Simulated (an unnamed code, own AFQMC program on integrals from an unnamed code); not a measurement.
**CH2B+ (singlet): AFQMC on the coupled-cluster ladder, cc-pVDZ**

How near does AFQMC come to the top of the ladder for CH2B+ (singlet)?

Program: unnamed code, Gaussian basis, and an in-house AFQMC program on its integrals; all values are calculated. Level of theory: cc-pVDZ, frozen cores. These are calculated values, not measurements.

Plan: PBE (unrestricted); r2SCAN (unrestricted); PBE0 (unrestricted); B3LYP (unrestricted); wB97M-V (unrestricted); B2PLYP (unrestricted); CCSD(T) on RHF; CCSDT(Q) on RHF; CCSD(T) on RHF; CCSD(T) on RHF; PBE (unrestricted); r2SCAN (unrestricted); PBE0 (unrestricted); B3LYP (unrestricted); wB97M-V (unrestricted); B2PLYP (unrestricted); Phaseless AFQMC, CISD trial on RHF; Phaseless AFQMC, single-determinant trial on RHF; Phaseless AFQMC, CISD trial on RHF; UHF; CCSD(T) on UHF; CCSDT(Q) on UHF; Phaseless AFQMC, CISD trial on UHF; Phaseless AFQMC, single-determinant trial on UHF; Phaseless AFQMC, CISD trial on UHF.

1 further run of the same task is left out (it didn't finish).

### 1 The geometry

The geometry is a PBE0/def2-TZVP stationary point (not a proven minimum) of the parent state, kept for this charge and spin.

4 atoms, charge 1, spin multiplicity 1.

Atoms are counted from 1 here; the program's logs count them from 0.

Bond lengths: B1–C2 1.350 Å, B1–H3 1.172 Å, C2–H4 1.070 Å. Angles: C2–B1–H3 180.0°, B1–C2–H4 180.0°.

### 2 PBE (unrestricted)

in.yaml

```yaml
crystal:
  periodic: [false, false, false]
  atoms:
    - {symbol: B, position_ang: [0.000000, 0.000000, 0.649311]}
    - {symbol: C, position_ang: [0.000000, 0.000000, -0.700735]}
    - {symbol: H, position_ang: [0.000000, 0.000000, 1.821771]}
    - {symbol: H, position_ang: [0.000000, 0.000000, -1.770347]}
basis:
  gaussian: {orbitals: cc-pVDZ}
total_charge: 1
magnetization: {spin_polarized: true, initial_magnetization: 0}
hamiltonian: {xc: {name: PBE}}
output: {orbitals: {seedname: orbitals}}
```

Run with:

```console
$ dft run in.yaml --threads 1 --pin off --events-out ev --progress --plain --max-ram 1843MiB
```

Standard output (excerpt; [...] marks lines left out):

```text
Functional definition: PBE
  name "PBE"
  cite "Perdew, Burke & Ernzerhof, Phys. Rev. Lett. 77, 3865 (1996) doi:10.1103/PhysRevLett.77.3865"
  parent pbe
[...]
450 factors; their error is unknown
[...]
mean field -1729.29081048 eV, -63.5502651298 hartree, gradient 6.8e-6 eV, S^2 1.003008; 7 other end points of the search recorded, 0 dependent functions left out
reference -1729.29083663 eV, -63.5502660908 hartree; 6, 6 occupied and 32, 32 virtual orbitals, 450 factors
Total energy: -1729.29083663 eV, -63.5502660908 hartree
```

It took 4.5 s on 1 thread of Arm Neoverse N1, shared host.

From the report: ⟨S²⟩ of the determinant 1.003 (pure singlet: 0.00). The determinant is far from a pure spin state, so its energy mixes those of several spin states (harmless only where they are near-degenerate, as at dissociation).

### 3 r2SCAN (unrestricted)

in.yaml, as its differences from that of step 2:

```diff
@@ -11,3 +11,2 @@
 magnetization: {spin_polarized: true, initial_magnetization: 0}
-hamiltonian: {xc: {name: PBE}}
-output: {orbitals: {seedname: orbitals}}
+hamiltonian: {xc: {name: r2SCAN}}
```

The command is unchanged.

Standard output (excerpt; [...] marks lines left out):

```text
Functional definition: r2SCAN
  name "r2SCAN"
  cite "Furness, Kaplan, Ning, Perdew & Sun, J. Phys. Chem. Lett. 11, 8208 (2020) doi:10.1021/acs.jpclett.0c02405"
  cite "Furness, Kaplan, Ning, Perdew & Sun, J. Phys. Chem. Lett. 11, 9248 (2020) doi:10.1021/acs.jpclett.0c03077"
  parent r2scan
[...]
450 factors; their error is unknown
[...]
mean field -1731.10435138 eV, -63.6169115284 hartree, gradient 5.6e-5 eV, S^2 1.006239; 4 other end points of the search recorded, 0 dependent functions left out
reference -1731.10435970 eV, -63.6169118343 hartree; 6, 6 occupied and 32, 32 virtual orbitals, 450 factors
Total energy: -1731.10435970 eV, -63.6169118343 hartree
```

Run time: 6.5 s. Hardware: 1 thread of Arm Neoverse N1, shared host.

From the report: ⟨S²⟩ of the determinant 1.006 (pure singlet: 0.00). The determinant is far from a pure spin state, so its energy mixes those of several spin states (harmless only where they are near-degenerate, as at dissociation).

### 4 PBE0 (unrestricted)

in.yaml, as its differences from that of step 3:

```diff
@@ -11,2 +11,3 @@
 magnetization: {spin_polarized: true, initial_magnetization: 0}
-hamiltonian: {xc: {name: r2SCAN}}
+hamiltonian: {xc: {name: PBE0}}
+output: {orbitals: {seedname: orbitals}}
```

Same command.

Standard output (excerpt; [...] marks lines left out):

```text
Functional definition: PBE0
  name "PBE0"
  cite "Adamo & Barone, J. Chem. Phys. 110, 6158 (1999) doi:10.1063/1.478522"
  cite "Perdew, Burke & Ernzerhof, Phys. Rev. Lett. 77, 3865 (1996) doi:10.1103/PhysRevLett.77.3865"
  parent pbe
[...]
354 factors; integrals over basis functions are off by at most 1.2e-3 eV
[...]
mean field -1729.78051772 eV, -63.5682615389 hartree, gradient 4.1e-6 eV, S^2 1.003688; 4 other end points of the search recorded, 0 dependent functions left out
reference -1729.78053699 eV, -63.5682622471 hartree; 6, 6 occupied and 32, 32 virtual orbitals, 354 factors
Total energy: -1729.78053699 eV, -63.5682622471 hartree
```

Wall time 2.8 s (1 thread of Arm Neoverse N1, shared host).

From the report: ⟨S²⟩ of the determinant 1.004 (pure singlet: 0.00). The determinant is far from a pure spin state, so its energy mixes those of several spin states (harmless only where they are near-degenerate, as at dissociation).

### 5 B3LYP (unrestricted)

in.yaml, as its differences from that of step 4:

```diff
@@ -11,3 +11,2 @@
 magnetization: {spin_polarized: true, initial_magnetization: 0}
-hamiltonian: {xc: {name: PBE0}}
-output: {orbitals: {seedname: orbitals}}
+hamiltonian: {xc: {name: B3LYP}}
```

The command is unchanged.

Standard output (excerpt; [...] marks lines left out):

```text
Functional definition: B3LYP
  name "B3LYP"
  cite "Stephens, Devlin, Chabalowski & Frisch, J. Phys. Chem. 98, 11623 (1994) doi:10.1021/j100096a001"
  cite "Becke, Phys. Rev. A 38, 3098 (1988) doi:10.1103/PhysRevA.38.3098"
  cite "Lee, Yang & Parr, Phys. Rev. B 37, 785 (1988) doi:10.1103/PhysRevB.37.785"
  cite "Vosko, Wilk & Nusair, Can. J. Phys. 58, 1200 (1980) doi:10.1139/p80-159"
[...]
354 factors; integrals over basis functions are off by at most 1.2e-3 eV
[...]
mean field -1732.35963193 eV, -63.6630422378 hartree, gradient 5.3e-6 eV, S^2 1.002722; 5 other end points of the search recorded, 0 dependent functions left out
reference -1732.35980460 eV, -63.6630485834 hartree; 6, 6 occupied and 32, 32 virtual orbitals, 354 factors
Total energy: -1732.35980460 eV, -63.6630485834 hartree
```

It took 3.5 s on 1 thread of Arm Neoverse N1, shared host.

From the report: ⟨S²⟩ of the determinant 1.003 (pure singlet: 0.00). The determinant is far from a pure spin state, so its energy mixes those of several spin states (harmless only where they are near-degenerate, as at dissociation).

### 6 wB97M-V (unrestricted)

in.yaml, as its differences from that of step 5:

```diff
@@ -11,2 +11,3 @@
 magnetization: {spin_polarized: true, initial_magnetization: 0}
-hamiltonian: {xc: {name: B3LYP}}
+hamiltonian: {xc: {name: wB97M-V}}
+output: {orbitals: {seedname: orbitals}}
```

Launched as before.

Standard output (excerpt; [...] marks lines left out):

```text
Functional definition: wB97M-V
  name "wB97M-V"
  cite "Mardirossian & Head-Gordon, J. Chem. Phys. 144, 214110 (2016) doi:10.1063/1.4952647"
  cite "Becke, J. Chem. Phys. 107, 8554 (1997) doi:10.1063/1.475007"
  cite "Vydrov & Van Voorhis, J. Chem. Phys. 133, 244103 (2010) doi:10.1063/1.3521275"
  # Of w^i u^j: cxij and so on, Table III.
[...]
  gx(w, u) = 1 - cx + cx01*u + cx10*w
[...]
354 factors; integrals over basis functions are off by at most 1.2e-3 eV
125 factors; integrals over basis functions are off by at most 1.6e-5 eV
[...]
mean field -1731.11143922 eV, -63.6171720020 hartree, gradient 2.1e-5 eV, S^2 1.001287; 5 other end points of the search recorded, 0 dependent functions left out
reference -1731.11146894 eV, -63.6171730940 hartree; 6, 6 occupied and 32, 32 virtual orbitals, 354 factors
Total energy: -1731.11146894 eV, -63.6171730940 hartree
```

Run time: 9.5 s. Hardware: 1 thread of Arm Neoverse N1, shared host.

From the report: ⟨S²⟩ of the determinant 1.001 (pure singlet: 0.00). The determinant is far from a pure spin state, so its energy mixes those of several spin states (harmless only where they are near-degenerate, as at dissociation).

### 7 B2PLYP (unrestricted)

in.yaml, as its differences from that of step 6:

```diff
@@ -11,3 +11,3 @@
 magnetization: {spin_polarized: true, initial_magnetization: 0}
-hamiltonian: {xc: {name: wB97M-V}}
-output: {orbitals: {seedname: orbitals}}
+hamiltonian: {xc: {name: B2PLYP}}
+correlation: {electrons: outside_noble_gas}
```

The command is unchanged.

Standard output (excerpt; [...] marks lines left out):

```text
Functional definition: B2PLYP
  name "B2PLYP"
  cite "Grimme, J. Chem. Phys. 124, 034108 (2006) doi:10.1063/1.2148954"
  cite "Becke, Phys. Rev. A 38, 3098 (1988) doi:10.1103/PhysRevA.38.3098"
  cite "Lee, Yang & Parr, Phys. Rev. B 37, 785 (1988) doi:10.1103/PhysRevB.37.785"
[...]
354 factors; integrals over basis functions are off by at most 1.2e-3 eV
[...]
mean field -1728.97441351 eV, -63.5386377556 hartree, gradient 1.0e-6 eV, S^2 1.004217; 4 other end points of the search recorded, 0 dependent functions left out
2 core orbitals not correlated: weight in the atoms' cores, before any rotation towards them, 1.000 or more for the frozen orbitals, at most 0.000 for the correlated occupied ones
reference -1728.97452148 eV, -63.5386417235 hartree; 4, 4 occupied and 32, 32 virtual orbitals, 354 factors
second order -4.49307593 eV of doubles, -0.00000000 eV of singles
Total energy: -1730.18765198 eV, -63.5832234471 hartree
```

Wall time 2.8 s (1 thread of Arm Neoverse N1, shared host).

From the report: ⟨S²⟩ of the determinant 1.004 (pure singlet: 0.00). The determinant is far from a pure spin state, so its energy mixes those of several spin states (harmless only where they are near-degenerate, as at dissociation).

### 8 CCSD(T) on RHF

in.yaml, as its differences from that of step 7:

```diff
@@ -10,4 +10,3 @@
 total_charge: 1
-magnetization: {spin_polarized: true, initial_magnetization: 0}
-hamiltonian: {xc: {name: B2PLYP}}
-correlation: {electrons: outside_noble_gas}
+magnetization: {spin_polarized: false}
+correlation: {method: ccsd_t, electrons: outside_noble_gas, hamiltonian_folder: ham}
```

The command is unchanged.

Standard output (excerpt; [...] marks lines left out):

```text
Functional definition: HF
  name "HF"
  cite "Fock, Z. Phys. 61, 126 (1930) doi:10.1007/BF01340294"
  parent pbe
[...]
354 factors; integrals over basis functions are off by at most 1.2e-3 eV
[...]
mean field -1720.88844066 eV, -63.2414837342 hartree, gradient 1.1e-6 eV, S^2 0.000000; 2 other end points of the search recorded, 0 dependent functions left out; unrestricted orbitals would lower it
[...]
reference -1720.88844066 eV, -63.2414837342 hartree; 4, 4 occupied and 32, 32 virtual orbitals, 354 factors
second order -4.01791647 eV of doubles, -0.00000000 eV of singles
cycle   1  -4.65996249 eV  change   -6.4e-1 eV  update   6.0e-2
[...]
cycle  13  -4.97709109 eV  change    5.7e-6 eV  update   1.6e-6
perturbative correction -0.16563020 eV, -0.0060867975 hartree
Total energy: -1726.03116195 eV, -63.4304752557 hartree
```

Run time: 0.79 s. Hardware: 1 thread of Arm Neoverse N1, shared host.

From the report: correlation -5.1427 eV; T1 0.012; largest double amplitude 0.20.

This run also writes the integrals to the folder ham.

### 9 CCSDT(Q) on RHF

in.yaml, as its differences from that of step 8:

```diff
@@ -11,2 +11,2 @@
 magnetization: {spin_polarized: false}
-correlation: {method: ccsd_t, electrons: outside_noble_gas, hamiltonian_folder: ham}
+correlation: {method: ccsdt_q, electrons: outside_noble_gas}
```

The command is unchanged.

Standard output (excerpt; [...] marks lines left out):

```text
Functional definition: HF
  name "HF"
  cite "Fock, Z. Phys. 61, 126 (1930) doi:10.1007/BF01340294"
  parent pbe
[...]
656 factors; integrals over basis functions are off by at most 1.9e-7 eV
[...]
mean field -1720.88844560 eV, -63.2414839155 hartree, gradient 1.1e-6 eV, S^2 0.000000; 2 other end points of the search recorded, 0 dependent functions left out; unrestricted orbitals would lower it
[...]
unrestricted determinant -1722.22423826 eV, -63.2905733906 hartree, S^2 1.0074
[...]
reference -1720.88844560 eV, -63.2414839155 hartree; 4, 4 occupied and 32, 32 virtual orbitals, 656 factors
second order -4.01793209 eV of doubles, -0.00000000 eV of singles
cycle   1  -4.65996053 eV  change   -6.4e-1 eV  update   6.5e-2
[...]
cycle  24  -5.34485425 eV  change    2.5e-7 eV  update   5.9e-8
perturbative correction -0.05223830 eV, -0.0019197220 hartree
WARN: these amplitudes may be one of several solutions (largest doubles amplitude 0.88, level shift 0.00 eV)
Total energy: -1726.28553814 eV, -63.4398234084 hartree
```

It took 6.5 s on 1 thread of Arm Neoverse N1, shared host.

From the report: correlation -5.3971 eV; T1 0.010; largest double amplitude 0.88. The report flags that the cluster equations may have other roots.

### 10 CCSD(T) on RHF

in.yaml, as its differences from that of step 9:

```diff
@@ -8,5 +8,5 @@
 basis:
-  gaussian: {orbitals: cc-pVDZ}
+  gaussian: {orbitals: def2-TZVPP}
 total_charge: 1
 magnetization: {spin_polarized: false}
-correlation: {method: ccsdt_q, electrons: outside_noble_gas}
+correlation: {method: ccsd_t, electrons: outside_noble_gas}
```

Same command.

Standard output (excerpt; [...] marks lines left out):

```text
Functional definition: HF
  name "HF"
  cite "Fock, Z. Phys. 61, 126 (1930) doi:10.1007/BF01340294"
  parent pbe
[...]
534 factors; integrals over basis functions are off by at most 1.3e-3 eV
[...]
mean field -1721.39219051 eV, -63.2599961996 hartree, gradient 1.2e-6 eV, S^2 0.000000; 2 other end points of the search recorded, 0 dependent functions left out; unrestricted orbitals would lower it
[...]
reference -1721.39219051 eV, -63.2599961996 hartree; 4, 4 occupied and 84, 84 virtual orbitals, 534 factors
second order -5.01742290 eV of doubles, -0.00000000 eV of singles
cycle   1  -5.61045720 eV  change   -5.9e-1 eV  update   5.8e-2
[...]
cycle  12  -5.91259001 eV  change    2.5e-6 eV  update   4.4e-6
perturbative correction -0.22649902 eV, -0.0083236855 hartree
Total energy: -1727.53127954 eV, -63.4856035602 hartree
```

Wall time 3.5 s (1 thread of Arm Neoverse N1, shared host).

From the report: correlation -6.1391 eV; T1 0.012; largest double amplitude 0.18.

### 11 CCSD(T) on RHF

in.yaml, as its differences from that of step 10:

```diff
@@ -8,3 +8,3 @@
 basis:
-  gaussian: {orbitals: def2-TZVPP}
+  gaussian: {orbitals: "def2-QZVPP.json"}
 total_charge: 1
```

Launched as before.

Standard output (excerpt; [...] marks lines left out):

```text
Functional definition: HF
  name "HF"
  cite "Fock, Z. Phys. 61, 126 (1930) doi:10.1007/BF01340294"
  parent pbe
[...]
1038 factors; integrals over basis functions are off by at most 1.3e-3 eV
[...]
mean field -1721.47103016 eV, -63.2628935036 hartree, gradient 3.5e-7 eV, S^2 0.000000; 2 other end points of the search recorded, 0 dependent functions left out; unrestricted orbitals would lower it
[...]
reference -1721.47103016 eV, -63.2628935036 hartree; 4, 4 occupied and 168, 168 virtual orbitals, 1038 factors
second order -5.39084439 eV of doubles, -0.00000000 eV of singles
cycle   1  -5.90325349 eV  change   -5.1e-1 eV  update   5.7e-2
[...]
cycle  12  -6.20111750 eV  change    5.5e-7 eV  update   4.4e-6
perturbative correction -0.24443702 eV, -0.0089828949 hartree
Total energy: -1727.91658468 eV, -63.4997632632 hartree
```

It took 27 s on 1 thread of Arm Neoverse N1, shared host; peak memory 1.1 GiB.

From the report: correlation -6.4456 eV; T1 0.012; largest double amplitude 0.17.

### 12 PBE (unrestricted)

in.yaml, as its differences from that of step 11:

```diff
@@ -8,5 +8,6 @@
 basis:
-  gaussian: {orbitals: "def2-QZVPP.json"}
+  gaussian: {orbitals: def2-TZVP}
 total_charge: 1
-magnetization: {spin_polarized: false}
-correlation: {method: ccsd_t, electrons: outside_noble_gas}
+magnetization: {spin_polarized: true, initial_magnetization: 0}
+hamiltonian: {xc: {name: PBE}}
+output: {orbitals: {seedname: orbitals}}
```

Launched as before.

Standard output (excerpt; [...] marks lines left out):

```text
Functional definition: PBE
  name "PBE"
  cite "Perdew, Burke & Ernzerhof, Phys. Rev. Lett. 77, 3865 (1996) doi:10.1103/PhysRevLett.77.3865"
  parent pbe
[...]
437 factors; their error is unknown
[...]
mean field -1729.84844901 eV, -63.5707579677 hartree, gradient 1.9e-5 eV, S^2 1.003914; 7 other end points of the search recorded, 0 dependent functions left out
reference -1729.84848265 eV, -63.5707592040 hartree; 6, 6 occupied and 68, 68 virtual orbitals, 437 factors
Total energy: -1729.84848265 eV, -63.5707592040 hartree
```

Run time: 9 s. Hardware: 1 thread of Arm Neoverse N1, shared host.

From the report: ⟨S²⟩ of the determinant 1.004 (pure singlet: 0.00). The determinant is far from a pure spin state, so its energy mixes those of several spin states (harmless only where they are near-degenerate, as at dissociation).

(Continued in part 2 of 3.)
